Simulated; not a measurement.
According to the unnamed program at the PBE level (PAW), Cr in the bcc (W type) structure (Im-3m) relaxes to a = 2.866 Å.

Electronic character: metallic (no gap). The magnetic state found is antiferromagnetic.

Measured, for comparison: a (Å) 2.877 [static lattice; 0 K; as given in H. Levämäki, M. P. J. Punkkinen, K. Kokko et al., Physical Review B (2014), arXiv:1402.3671] against 2.866. The calculation is for a static lattice.

Symmetry was held in the PBE relaxation, as lowered by the spin order. Spin order of the final state: antiferromagnetic, chosen from 4 collinear starts compared on coarse meshes (ties went to the first, and starts can fall back to one state), not a proven ground state. Textbook magnetic order: a spin-density-wave antiferromagnet.

Potentials: the later of the program's two PAW sets.
